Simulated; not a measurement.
# SiH+ (triplet): PBE0, B3LYP, r2SCAN0 over a scan of the distance Si1–H2, cc-pVQZ, part 2 of 3

Gaussian basis; cc-pVQZ, all electrons in the functionals.

### 12 PBE0, 5.347 Å

in.yaml reads:

```yaml
crystal:
  periodic: [false, false, false]
  atoms:
    - {symbol: Si, position_ang: [0.000000, 0.000000, 0.000000]}
    - {symbol: H, position_ang: [0.000000, 0.000000, 5.347000]}
basis:
  gaussian: {orbitals: cc-pVQZ}
total_charge: 1
magnetization: {spin_polarized: true, initial_magnetization: 2}
hamiltonian: {xc: {name: PBE0}}
output: {orbitals: {seedname: orbitals}}
```

Command:

```
> dft run in.yaml --threads 1 --pin off --events-out ev --progress --plain --max-ram 2393MiB
```

Output, cut to the lines that bear on the results:

```text
Functional definition: PBE0
  name "PBE0"
  cite "Adamo & Barone, J. Chem. Phys. 110, 6158 (1999) doi:10.1063/1.478522"
  cite "Perdew, Burke & Ernzerhof, Phys. Rev. Lett. 77, 3865 (1996) doi:10.1103/PhysRevLett.77.3865"
  parent pbe
[...]
387 factors; their error is unknown
[...]
mean field -7876.49997729 eV, -289.4560352820 hartree, gradient 8.5e-6 eV, S^2 2.006047; 6 other end points of the search recorded, 0 dependent functions left out
reference -7876.50001566 eV, -289.4560366920 hartree; 8, 6 occupied and 81, 83 virtual orbitals, 387 factors
Total energy: -7876.50001566 eV, -289.4560366920 hartree
```

Run time: 7.5 s. Hardware: 1 thread of Intel Xeon Platinum 8259CL at 2.50GHz, shared host.

From the report: ⟨S²⟩ of the determinant 2.006 (pure triplet: 2.00).

From 1.547 Å: +120.8 kJ/mol.

### 13 B3LYP, 1.267 Å

in.yaml reads:

```yaml
crystal:
  periodic: [false, false, false]
  atoms:
    - {symbol: Si, position_ang: [0.000000, 0.000000, 0.000000]}
    - {symbol: H, position_ang: [0.000000, 0.000000, 1.267000]}
basis:
  gaussian: {orbitals: cc-pVQZ}
total_charge: 1
magnetization: {spin_polarized: true, initial_magnetization: 2}
hamiltonian: {xc: {name: B3LYP}}
```

Launched as before.

Output, cut to the lines that bear on the results:

```text
Functional definition: B3LYP
  name "B3LYP"
  cite "Stephens, Devlin, Chabalowski & Frisch, J. Phys. Chem. 98, 11623 (1994) doi:10.1021/j100096a001"
  cite "Becke, Phys. Rev. A 38, 3098 (1988) doi:10.1103/PhysRevA.38.3098"
  cite "Lee, Yang & Parr, Phys. Rev. B 37, 785 (1988) doi:10.1103/PhysRevB.37.785"
  cite "Vosko, Wilk & Nusair, Can. J. Phys. 58, 1200 (1980) doi:10.1139/p80-159"
[...]
380 factors; their error is unknown
[...]
mean field -7880.92653202 eV, -289.6187081679 hartree, gradient 8.4e-6 eV, S^2 2.002331; 0 other end points of the search recorded, 0 dependent functions left out
reference -7880.92671241 eV, -289.6187147971 hartree; 8, 6 occupied and 81, 83 virtual orbitals, 380 factors
Total energy: -7880.92671241 eV, -289.6187147971 hartree
```

Wall time 1.1 s (1 thread of Intel Xeon Platinum 8259CL at 2.50GHz, shared host).

From the report: ⟨S²⟩ of the determinant 2.002 (pure triplet: 2.00).

### 14 B3LYP, 1.418 Å

Changes to in.yaml since step 13:

```diff
@@ -4,3 +4,3 @@
     - {symbol: Si, position_ang: [0.000000, 0.000000, 0.000000]}
-    - {symbol: H, position_ang: [0.000000, 0.000000, 1.267000]}
+    - {symbol: H, position_ang: [0.000000, 0.000000, 1.418000]}
 basis:
```

Launched as before.

Output, cut to the lines that bear on the results:

```text
Functional definition: B3LYP
  name "B3LYP"
  cite "Stephens, Devlin, Chabalowski & Frisch, J. Phys. Chem. 98, 11623 (1994) doi:10.1021/j100096a001"
  cite "Becke, Phys. Rev. A 38, 3098 (1988) doi:10.1103/PhysRevA.38.3098"
  cite "Lee, Yang & Parr, Phys. Rev. B 37, 785 (1988) doi:10.1103/PhysRevB.37.785"
  cite "Vosko, Wilk & Nusair, Can. J. Phys. 58, 1200 (1980) doi:10.1139/p80-159"
[...]
380 factors; their error is unknown
[...]
mean field -7881.55264655 eV, -289.6417174525 hartree, gradient 9.7e-6 eV, S^2 2.003720; 0 other end points of the search recorded, 0 dependent functions left out
reference -7881.55282848 eV, -289.6417241383 hartree; 8, 6 occupied and 81, 83 virtual orbitals, 380 factors
Total energy: -7881.55282848 eV, -289.6417241383 hartree
```

Wall time 1.2 s (1 thread of Intel Xeon Platinum 8259CL at 2.50GHz, shared host).

From the report: ⟨S²⟩ of the determinant 2.004 (pure triplet: 2.00).

### 15 B3LYP, 1.547 Å

Changes to in.yaml since step 14:

```diff
@@ -4,3 +4,3 @@
     - {symbol: Si, position_ang: [0.000000, 0.000000, 0.000000]}
-    - {symbol: H, position_ang: [0.000000, 0.000000, 1.418000]}
+    - {symbol: H, position_ang: [0.000000, 0.000000, 1.547200]}
 basis:
```

Same command.

Output, cut to the lines that bear on the results:

```text
Functional definition: B3LYP
  name "B3LYP"
  cite "Stephens, Devlin, Chabalowski & Frisch, J. Phys. Chem. 98, 11623 (1994) doi:10.1021/j100096a001"
  cite "Becke, Phys. Rev. A 38, 3098 (1988) doi:10.1103/PhysRevA.38.3098"
  cite "Lee, Yang & Parr, Phys. Rev. B 37, 785 (1988) doi:10.1103/PhysRevB.37.785"
  cite "Vosko, Wilk & Nusair, Can. J. Phys. 58, 1200 (1980) doi:10.1139/p80-159"
[...]
380 factors; their error is unknown
[...]
mean field -7881.67688227 eV, -289.6462830309 hartree, gradient 1.5e-5 eV, S^2 2.005628; 0 other end points of the search recorded, 0 dependent functions left out
reference -7881.67706549 eV, -289.6462897641 hartree; 8, 6 occupied and 81, 83 virtual orbitals, 380 factors
Total energy: -7881.67706549 eV, -289.6462897641 hartree
```

Wall time 1.1 s (1 thread of Intel Xeon Platinum 8259CL at 2.50GHz, shared host).

From the report: ⟨S²⟩ of the determinant 2.006 (pure triplet: 2.00).

### 16 B3LYP, 1.696 Å

Changes to in.yaml since step 15:

```diff
@@ -4,3 +4,3 @@
     - {symbol: Si, position_ang: [0.000000, 0.000000, 0.000000]}
-    - {symbol: H, position_ang: [0.000000, 0.000000, 1.547200]}
+    - {symbol: H, position_ang: [0.000000, 0.000000, 1.696000]}
 basis:
```

Launched as before.

Output, cut to the lines that bear on the results:

```text
Functional definition: B3LYP
  name "B3LYP"
  cite "Stephens, Devlin, Chabalowski & Frisch, J. Phys. Chem. 98, 11623 (1994) doi:10.1021/j100096a001"
  cite "Becke, Phys. Rev. A 38, 3098 (1988) doi:10.1103/PhysRevA.38.3098"
  cite "Lee, Yang & Parr, Phys. Rev. B 37, 785 (1988) doi:10.1103/PhysRevB.37.785"
  cite "Vosko, Wilk & Nusair, Can. J. Phys. 58, 1200 (1980) doi:10.1139/p80-159"
[...]
380 factors; their error is unknown
[...]
mean field -7881.60520037 eV, -289.6436487699 hartree, gradient 9.0e-6 eV, S^2 2.008341; 0 other end points of the search recorded, 0 dependent functions left out
reference -7881.60538516 eV, -289.6436555606 hartree; 8, 6 occupied and 81, 83 virtual orbitals, 380 factors
Total energy: -7881.60538516 eV, -289.6436555606 hartree
```

Wall time 1.1 s (1 thread of Intel Xeon Platinum 8259CL at 2.50GHz, shared host).

From the report: ⟨S²⟩ of the determinant 2.008 (pure triplet: 2.00).

From 1.547 Å: +6.9 kJ/mol.

### 17 B3LYP, 1.869 Å

Changes to in.yaml since step 16:

```diff
@@ -4,3 +4,3 @@
     - {symbol: Si, position_ang: [0.000000, 0.000000, 0.000000]}
-    - {symbol: H, position_ang: [0.000000, 0.000000, 1.696000]}
+    - {symbol: H, position_ang: [0.000000, 0.000000, 1.869000]}
 basis:
```

Launched as before.

Output, cut to the lines that bear on the results:

```text
Functional definition: B3LYP
  name "B3LYP"
  cite "Stephens, Devlin, Chabalowski & Frisch, J. Phys. Chem. 98, 11623 (1994) doi:10.1021/j100096a001"
  cite "Becke, Phys. Rev. A 38, 3098 (1988) doi:10.1103/PhysRevA.38.3098"
  cite "Lee, Yang & Parr, Phys. Rev. B 37, 785 (1988) doi:10.1103/PhysRevB.37.785"
  cite "Vosko, Wilk & Nusair, Can. J. Phys. 58, 1200 (1980) doi:10.1139/p80-159"
[...]
380 factors; their error is unknown
[...]
mean field -7881.42745983 eV, -289.6371169253 hartree, gradient 1.8e-5 eV, S^2 2.010671; 0 other end points of the search recorded, 0 dependent functions left out
reference -7881.42764644 eV, -289.6371237830 hartree; 8, 6 occupied and 81, 83 virtual orbitals, 380 factors
Total energy: -7881.42764644 eV, -289.6371237830 hartree
```

Wall time 1.1 s (1 thread of Intel Xeon Platinum 8259CL at 2.50GHz, shared host).

From the report: ⟨S²⟩ of the determinant 2.011 (pure triplet: 2.00).

From 1.547 Å: +24.1 kJ/mol.

### 18 B3LYP, 2.108 Å

Changes to in.yaml since step 17:

```diff
@@ -4,3 +4,3 @@
     - {symbol: Si, position_ang: [0.000000, 0.000000, 0.000000]}
-    - {symbol: H, position_ang: [0.000000, 0.000000, 1.869000]}
+    - {symbol: H, position_ang: [0.000000, 0.000000, 2.108000]}
 basis:
```

Launched as before.

Output, cut to the lines that bear on the results:

```text
Functional definition: B3LYP
  name "B3LYP"
  cite "Stephens, Devlin, Chabalowski & Frisch, J. Phys. Chem. 98, 11623 (1994) doi:10.1021/j100096a001"
  cite "Becke, Phys. Rev. A 38, 3098 (1988) doi:10.1103/PhysRevA.38.3098"
  cite "Lee, Yang & Parr, Phys. Rev. B 37, 785 (1988) doi:10.1103/PhysRevB.37.785"
  cite "Vosko, Wilk & Nusair, Can. J. Phys. 58, 1200 (1980) doi:10.1139/p80-159"
[...]
380 factors; their error is unknown
[...]
mean field -7881.19609127 eV, -289.6286142874 hartree, gradient 1.1e-5 eV, S^2 2.010136; 0 other end points of the search recorded, 0 dependent functions left out
reference -7881.19628135 eV, -289.6286212728 hartree; 8, 6 occupied and 81, 83 virtual orbitals, 380 factors
Total energy: -7881.19628135 eV, -289.6286212728 hartree
```

Wall time 1.1 s (1 thread of Intel Xeon Platinum 8259CL at 2.50GHz, shared host).

From the report: ⟨S²⟩ of the determinant 2.010 (pure triplet: 2.00).

From 1.547 Å: +46.4 kJ/mol.

### 19 B3LYP, 2.435 Å

Changes to in.yaml since step 18:

```diff
@@ -4,3 +4,3 @@
     - {symbol: Si, position_ang: [0.000000, 0.000000, 0.000000]}
-    - {symbol: H, position_ang: [0.000000, 0.000000, 2.108000]}
+    - {symbol: H, position_ang: [0.000000, 0.000000, 2.435000]}
 basis:
```

The command is unchanged.

Output, cut to the lines that bear on the results:

```text
Functional definition: B3LYP
  name "B3LYP"
  cite "Stephens, Devlin, Chabalowski & Frisch, J. Phys. Chem. 98, 11623 (1994) doi:10.1021/j100096a001"
  cite "Becke, Phys. Rev. A 38, 3098 (1988) doi:10.1103/PhysRevA.38.3098"
  cite "Lee, Yang & Parr, Phys. Rev. B 37, 785 (1988) doi:10.1103/PhysRevB.37.785"
  cite "Vosko, Wilk & Nusair, Can. J. Phys. 58, 1200 (1980) doi:10.1139/p80-159"
[...]
380 factors; their error is unknown
[...]
mean field -7880.97887891 eV, -289.6206318805 hartree, gradient 8.6e-6 eV, S^2 2.006658; 1 other end points of the search recorded, 0 dependent functions left out
reference -7880.97907516 eV, -289.6206390926 hartree; 8, 6 occupied and 81, 83 virtual orbitals, 380 factors
Total energy: -7880.97907516 eV, -289.6206390926 hartree
```

Run time: 1.2 s. Hardware: 1 thread of Intel Xeon Platinum 8259CL at 2.50GHz, shared host.

From the report: ⟨S²⟩ of the determinant 2.007 (pure triplet: 2.00).

From 1.547 Å: +67.3 kJ/mol.

### 20 B3LYP, 2.849 Å

Changes to in.yaml since step 19:

```diff
@@ -4,3 +4,3 @@
     - {symbol: Si, position_ang: [0.000000, 0.000000, 0.000000]}
-    - {symbol: H, position_ang: [0.000000, 0.000000, 2.435000]}
+    - {symbol: H, position_ang: [0.000000, 0.000000, 2.849000]}
 basis:
```

Launched as before.

Output, cut to the lines that bear on the results:

```text
Functional definition: B3LYP
  name "B3LYP"
  cite "Stephens, Devlin, Chabalowski & Frisch, J. Phys. Chem. 98, 11623 (1994) doi:10.1021/j100096a001"
  cite "Becke, Phys. Rev. A 38, 3098 (1988) doi:10.1103/PhysRevA.38.3098"
  cite "Lee, Yang & Parr, Phys. Rev. B 37, 785 (1988) doi:10.1103/PhysRevB.37.785"
  cite "Vosko, Wilk & Nusair, Can. J. Phys. 58, 1200 (1980) doi:10.1139/p80-159"
[...]
380 factors; their error is unknown
[...]
mean field -7880.79805002 eV, -289.6139865414 hartree, gradient 1.3e-5 eV, S^2 2.004663; 1 other end points of the search recorded, 0 dependent functions left out
reference -7880.79825306 eV, -289.6139940029 hartree; 8, 6 occupied and 81, 83 virtual orbitals, 380 factors
Total energy: -7880.79825306 eV, -289.6139940029 hartree
```

Run time: 1.4 s. Hardware: 1 thread of Intel Xeon Platinum 8259CL at 2.50GHz, shared host.

From the report: ⟨S²⟩ of the determinant 2.005 (pure triplet: 2.00).

From 1.547 Å: +84.8 kJ/mol.

### 21 B3LYP, 3.364 Å

Changes to in.yaml since step 20:

```diff
@@ -4,3 +4,3 @@
     - {symbol: Si, position_ang: [0.000000, 0.000000, 0.000000]}
-    - {symbol: H, position_ang: [0.000000, 0.000000, 2.849000]}
+    - {symbol: H, position_ang: [0.000000, 0.000000, 3.364000]}
 basis:
```

Launched as before.

Output, cut to the lines that bear on the results:

```text
Functional definition: B3LYP
  name "B3LYP"
  cite "Stephens, Devlin, Chabalowski & Frisch, J. Phys. Chem. 98, 11623 (1994) doi:10.1021/j100096a001"
  cite "Becke, Phys. Rev. A 38, 3098 (1988) doi:10.1103/PhysRevA.38.3098"
  cite "Lee, Yang & Parr, Phys. Rev. B 37, 785 (1988) doi:10.1103/PhysRevB.37.785"
  cite "Vosko, Wilk & Nusair, Can. J. Phys. 58, 1200 (1980) doi:10.1139/p80-159"
[...]
380 factors; their error is unknown
[...]
mean field -7880.65633056 eV, -289.6087784473 hartree, gradient 2.0e-6 eV, S^2 2.004260; 1 other end points of the search recorded, 0 dependent functions left out
reference -7880.65654385 eV, -289.6087862856 hartree; 8, 6 occupied and 81, 83 virtual orbitals, 380 factors
Total energy: -7880.65654385 eV, -289.6087862856 hartree
```

It took 2.2 s on 1 thread of Intel Xeon Platinum 8259CL at 2.50GHz, shared host.

From the report: ⟨S²⟩ of the determinant 2.004 (pure triplet: 2.00).

From 1.547 Å: +98.5 kJ/mol.

### 22 B3LYP, 4.237 Å

Changes to in.yaml since step 21:

```diff
@@ -4,3 +4,3 @@
     - {symbol: Si, position_ang: [0.000000, 0.000000, 0.000000]}
-    - {symbol: H, position_ang: [0.000000, 0.000000, 3.364000]}
+    - {symbol: H, position_ang: [0.000000, 0.000000, 4.237000]}
 basis:
```

Same command.

Output, cut to the lines that bear on the results:

```text
Functional definition: B3LYP
  name "B3LYP"
  cite "Stephens, Devlin, Chabalowski & Frisch, J. Phys. Chem. 98, 11623 (1994) doi:10.1021/j100096a001"
  cite "Becke, Phys. Rev. A 38, 3098 (1988) doi:10.1103/PhysRevA.38.3098"
  cite "Lee, Yang & Parr, Phys. Rev. B 37, 785 (1988) doi:10.1103/PhysRevB.37.785"
  cite "Vosko, Wilk & Nusair, Can. J. Phys. 58, 1200 (1980) doi:10.1139/p80-159"
[...]
380 factors; their error is unknown
[...]
mean field -7880.55003838 eV, -289.6048722817 hartree, gradient 7.5e-6 eV, S^2 2.004289; 3 other end points of the search recorded, 0 dependent functions left out
reference -7880.55026782 eV, -289.6048807136 hartree; 8, 6 occupied and 81, 83 virtual orbitals, 380 factors
Total energy: -7880.55026782 eV, -289.6048807136 hartree
```

Run time: 2.4 s. Hardware: 1 thread of Intel Xeon Platinum 8259CL at 2.50GHz, shared host.

From the report: ⟨S²⟩ of the determinant 2.004 (pure triplet: 2.00).

From 1.547 Å: +108.7 kJ/mol.

### 23 B3LYP, 5.347 Å

Changes to in.yaml since step 22:

```diff
@@ -4,3 +4,3 @@
     - {symbol: Si, position_ang: [0.000000, 0.000000, 0.000000]}
-    - {symbol: H, position_ang: [0.000000, 0.000000, 4.237000]}
+    - {symbol: H, position_ang: [0.000000, 0.000000, 5.347000]}
 basis:
```

Same command.

Output, cut to the lines that bear on the results:

```text
Functional definition: B3LYP
  name "B3LYP"
  cite "Stephens, Devlin, Chabalowski & Frisch, J. Phys. Chem. 98, 11623 (1994) doi:10.1021/j100096a001"
  cite "Becke, Phys. Rev. A 38, 3098 (1988) doi:10.1103/PhysRevA.38.3098"
  cite "Lee, Yang & Parr, Phys. Rev. B 37, 785 (1988) doi:10.1103/PhysRevB.37.785"
  cite "Vosko, Wilk & Nusair, Can. J. Phys. 58, 1200 (1980) doi:10.1139/p80-159"
[...]
380 factors; their error is unknown
[...]
mean field -7880.51811313 eV, -289.6036990504 hartree, gradient 8.6e-6 eV, S^2 2.004299; 5 other end points of the search recorded, 0 dependent functions left out
reference -7880.51836262 eV, -289.6037082193 hartree; 8, 6 occupied and 81, 83 virtual orbitals, 380 factors
Total energy: -7880.51836262 eV, -289.6037082193 hartree
```

Run time: 7 s. Hardware: 1 thread of Intel Xeon Platinum 8259CL at 2.50GHz, shared host.

From the report: ⟨S²⟩ of the determinant 2.004 (pure triplet: 2.00).

From 1.547 Å: +111.8 kJ/mol.

(Part 2 of 3 ends here.)
